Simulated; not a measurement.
# SiH5 (doublet): correlated methods under varied settings at distance H1–H2 along a hydrogen transfer = 1.078 Å

What do other methods and options give for SiH5 (doublet) at this geometry, and how long do they take?

The runs use an electronic-structure code, Gaussian basis; the settings change from run to run.

6 further runs of the same task are left out: 1 for a mislabelled method, 5 that didn't finish.

## 1. The system

The geometry derives from fragments relaxed apart (PBE0/def2-TZVP) and kept rigid, so it is no stationary point. A hydrogen atom is moved between rigid fragments.

6 atoms, charge 0, spin multiplicity 2.

Atoms are counted from 1 here; the program's logs count them from 0.

Bond lengths: H2–Si3 1.440 Å, Si3–H4 1.486 Å, Si3–H5 1.486 Å, Si3–H6 1.486 Å. Angles: H2–Si3–H4 107.6°, H2–Si3–H5 107.6°, H2–Si3–H6 107.6°, H4–Si3–H5 111.3°, H4–Si3–H6 111.3°, H5–Si3–H6 111.3°.

## 2. BCCD(T) on UHF/STO-3G

The input, in.yaml:

```yaml
crystal:
  periodic: [false, false, false]
  atoms:
    - {symbol: H, position_ang: [-2.438641, 0.000000, -0.000002]}
    - {symbol: H, position_ang: [-1.360641, 0.000000, -0.000001]}
    - {symbol: Si, position_ang: [0.079359, 0.000000, 0.000000]}
    - {symbol: H, position_ang: [0.529333, -1.416253, 0.000001]}
    - {symbol: H, position_ang: [0.529334, 0.708126, -1.226511]}
    - {symbol: H, position_ang: [0.529332, 0.708127, 1.226511]}
basis:
  gaussian: {orbitals: STO-3G}
magnetization: {spin_polarized: true, initial_magnetization: 1}
correlation: {method: bccd_t, electrons: outside_noble_gas}
output: {forces: true}
```

The run is started by

```sh
> dft run in.yaml --threads 1 --pin off --events-out ev --progress --plain --max-ram 2393MiB
```

Output, cut to the lines that bear on the results:

```text
Functional definition: HF
  name "HF"
  cite "Fock, Z. Phys. 61, 126 (1930) doi:10.1007/BF01340294"
  parent pbe
[...]
154 factors; integrals over basis functions are off by at most 3.3e-5 eV
[...]
mean field -7846.31881344 eV, -288.3468979682 hartree, gradient 5.0e-6 eV, S^2 0.766423; 0 other end points of the search recorded, 0 dependent functions left out
5 core orbitals not correlated: weight in the atoms' cores, before any rotation towards them, 1.000 or more for the frozen orbitals, at most 0.000 for the correlated occupied ones
reference -7846.31881344 eV, -288.3468979682 hartree; 5, 4 occupied and 4, 5 virtual orbitals, 154 factors
second order -1.25696940 eV of doubles, -0.00000000 eV of singles
cycle   1  -1.68061603 eV  change   -4.2e-1 eV  update   5.5e-2
[...]
cycle  10  -1.94882995 eV  change    3.1e-6 eV  update   1.7e-6
perturbative correction -0.01091494 eV, -0.0004011165 hartree
[...]
Total energy: -7848.27855833 eV, -288.4189172645 hartree
Atom 0 at    -2.438641     0.000000    -0.000002 Å, force    -1.359777     0.000000    -0.000001 eV/Å
Atom 1 at    -1.360641     0.000000    -0.000001 Å, force    -1.423667     0.000000    -0.000001 eV/Å
Atom 2 at     0.079359     0.000000     0.000000 Å, force     2.990715    -0.000001     0.000002 eV/Å
Atom 3 at     0.529333    -1.416253     0.000001 Å, force    -0.069091     0.928711    -0.000000 eV/Å
Atom 4 at     0.529334     0.708126    -1.226511 Å, force    -0.069091    -0.464354     0.804286 eV/Å
Atom 5 at     0.529332     0.708127     1.226511 Å, force    -0.069090    -0.464355    -0.804285 eV/Å
Dipole moment:     0.030758    -0.000000     0.000000 e Å
```

Run time: 0.3 s. Hardware: 1 thread of Arm Neoverse V1, shared host.

From the report: ⟨S²⟩ of the determinant 0.766 (pure doublet: 0.75); correlation -1.9597 eV; largest double amplitude 0.08.

## 3. CCSD on UHF/cc-pVDZ

Edit in.yaml of step 2 so:

```diff
@@ -10,5 +10,4 @@
 basis:
-  gaussian: {orbitals: STO-3G}
+  gaussian: {orbitals: cc-pVDZ}
 magnetization: {spin_polarized: true, initial_magnetization: 1}
-correlation: {method: bccd_t, electrons: outside_noble_gas}
-output: {forces: true}
+correlation: {method: ccsd, electrons: outside_noble_gas}
```

Launched as before.

Output, cut to the lines that bear on the results:

```text
Functional definition: HF
  name "HF"
  cite "Fock, Z. Phys. 61, 126 (1930) doi:10.1007/BF01340294"
  parent pbe
[...]
397 factors; integrals over basis functions are off by at most 1.3e-3 eV
[...]
mean field -7937.84606971 eV, -291.7104625966 hartree, gradient 1.3e-6 eV, S^2 0.761987; 0 other end points of the search recorded, 0 dependent functions left out
5 core orbitals not correlated: weight in the atoms' cores, before any rotation towards them, 1.000 or more for the frozen orbitals, at most 0.000 for the correlated occupied ones
reference -7937.84606971 eV, -291.7104625966 hartree; 5, 4 occupied and 33, 34 virtual orbitals, 397 factors
second order -3.39796248 eV of doubles, -0.00000000 eV of singles
cycle   1  -4.06007395 eV  change   -6.6e-1 eV  update   5.8e-2
[...]
cycle  10  -4.31504644 eV  change   -3.4e-6 eV  update   4.0e-6
Total energy: -7942.16111615 eV, -291.8690376284 hartree
```

Run time: 0.57 s. Hardware: 1 thread of Arm Neoverse V1, shared host.

From the report: ⟨S²⟩ of the determinant 0.762 (pure doublet: 0.75); correlation -4.3150 eV; T1 0.014; largest double amplitude 0.03.

## 4. BCCD(T)/cc-pVDZ

Edit in.yaml of step 3 so:

```diff
@@ -11,3 +11,5 @@
   gaussian: {orbitals: cc-pVDZ}
-magnetization: {spin_polarized: true, initial_magnetization: 1}
-correlation: {method: ccsd, electrons: outside_noble_gas}
+magnetization: {spin_polarized: false, initial_magnetization: 1}
+hamiltonian: {xc: {name: PBE0}}
+correlation: {method: bccd_t, electrons: outside_noble_gas, diis_vectors: 12}
+scf: {lower_state_search: off}
```

Same command.

Output, cut to the lines that bear on the results:

```text
Functional definition: PBE0
  name "PBE0"
  cite "Adamo & Barone, J. Chem. Phys. 110, 6158 (1999) doi:10.1063/1.478522"
  cite "Perdew, Burke & Ernzerhof, Phys. Rev. Lett. 77, 3865 (1996) doi:10.1103/PhysRevLett.77.3865"
  parent pbe
[...]
397 factors; integrals over basis functions are off by at most 1.3e-3 eV
[...]
mean field -7951.92893736 eV, -292.2279984369 hartree, gradient 2.7e-6 eV, S^2 0.750000; 0 other end points of the search recorded, 0 dependent functions left out
5 core orbitals not correlated: weight in the atoms' cores, before any rotation towards them, 1.000 or more for the frozen orbitals, at most 0.000 for the correlated occupied ones
reference -7937.46976039 eV, -291.6966334840 hartree; 5, 4 occupied and 33, 34 virtual orbitals, 397 factors
second order -3.62217178 eV of doubles, -0.21704829 eV of singles
cycle   1  -4.44770525 eV  change   -6.1e-1 eV  update   5.1e-2
[...]
cycle   9  -4.64830893 eV  change    1.2e-6 eV  update   5.4e-6
perturbative correction -0.08217657 eV, -0.0030199334 hartree
Total energy: -7942.20024589 eV, -291.8704756197 hartree
Checks for a lower state left out: stability, starts, cluster_reference, orbital_swaps, neighbouring_geometries, increment
```

Run time: 1.6 s. Hardware: 1 thread of Arm Neoverse V1, shared host.

From the report: correlation -4.7305 eV; largest double amplitude 0.03.

## 5. CISD/def2-SVPD

Edit in.yaml of step 4 so:

```diff
@@ -10,6 +10,6 @@
 basis:
-  gaussian: {orbitals: cc-pVDZ}
+  gaussian: {orbitals: def2-SVPD, point_charges: [{charge: 1.00, position_ang: [3.572, -0.321, 0.606]}]}
 magnetization: {spin_polarized: false, initial_magnetization: 1}
-hamiltonian: {xc: {name: PBE0}}
-correlation: {method: bccd_t, electrons: outside_noble_gas, diis_vectors: 12}
+correlation: {active_space: {ras: {orbitals: [4, 1, 54], electrons: 9, max_holes: 2, max_particles: 2}, fixed_orbitals: true}}
 scf: {lower_state_search: off}
+output: {forces: true}
```

Launched as before.

Output, cut to the lines that bear on the results:

```text
Functional definition: HF
  name "HF"
  cite "Fock, Z. Phys. 61, 126 (1930) doi:10.1007/BF01340294"
  parent pbe
[...]
627 factors; integrals over basis functions are off by at most 1.1e-3 eV
[...]
mean field -7935.50171495 eV, -291.6243091483 hartree, gradient 1.5e-6 eV, S^2 0.750000; 0 other end points of the search recorded, 0 dependent functions left out
reference -7935.50171495 eV, -291.6243091483 hartree; 10, 9 occupied and 54, 55 virtual orbitals, 627 factors
state -7939.87788679 eV, -291.7851304970 hartree
[...]
Total energy: -7939.87788679 eV, -291.7851304970 hartree
Atom 0 at    -2.438641     0.000000    -0.000002 Å, force    -0.793206     0.007651    -0.014688 eV/Å
Atom 1 at    -1.360641     0.000000    -0.000001 Å, force    -1.962562    -0.034689     0.066842 eV/Å
Atom 2 at     0.079359     0.000000     0.000000 Å, force     2.093327     0.109978    -0.212224 eV/Å
Atom 3 at     0.529333    -1.416253     0.000001 Å, force     0.334391    -0.007450     0.049972 eV/Å
Atom 4 at     0.529334     0.708126    -1.226511 Å, force     0.260642    -0.055606     0.100068 eV/Å
Atom 5 at     0.529332     0.708127     1.226511 Å, force     0.339386    -0.034757     0.036650 eV/Å
Dipole moment:    -0.373081     0.032653    -0.061847 e Å
Checks for a lower state left out: starts, cluster_reference, orbital_swaps, neighbouring_geometries, increment
```

Wall time 9.5 s (1 thread of Arm Neoverse V1, shared host); peak memory 0.66 GiB.

From the report: 123,503 determinants.

## 6. The runs in one table

Where basis and cores are those of an earlier UCCSDT(Q)/cc-pVDZ run (-7942.2612 eV), and the state is the same kind, the miss against it is given.

```
                                 level         correlated  functions  energy (eV)  from UCCSDT(Q) (meV)    time
                 BCCD(T) on UHF/STO-3G  outside noble gas         14   -7848.2786                         0.3 s
                   CCSD on UHF/cc-pVDZ  outside noble gas         43   -7942.1611                 100.1  0.57 s
    BCCD(T)/cc-pVDZ (on PBE0 orbitals)  outside noble gas         43   -7942.2002                  60.9   1.6 s
CISD/def2-SVPD (beside a point charge)            valence         64   -7939.8779                         9.5 s
```

## 7. Outcome

| quantity | value |
| --- | --- |
| runs | 4 |
| quickest | BCCD(T) on UHF/STO-3G, 0.3 s |
| slowest | CISD/def2-SVPD (beside a point charge), 9.5 s |

What this shows: Total energies in different bases, with other cores or another treatment of relativity can't be set against each other. CISD/def2-SVPD (beside a point charge) took 32 times as long as BCCD(T) on UHF/STO-3G; the jobs differ in more than the method. Among the correlated runs with a miss given, it spans +61 to +100 meV. Cores frozen from Kohn-Sham orbitals shift the total energy.
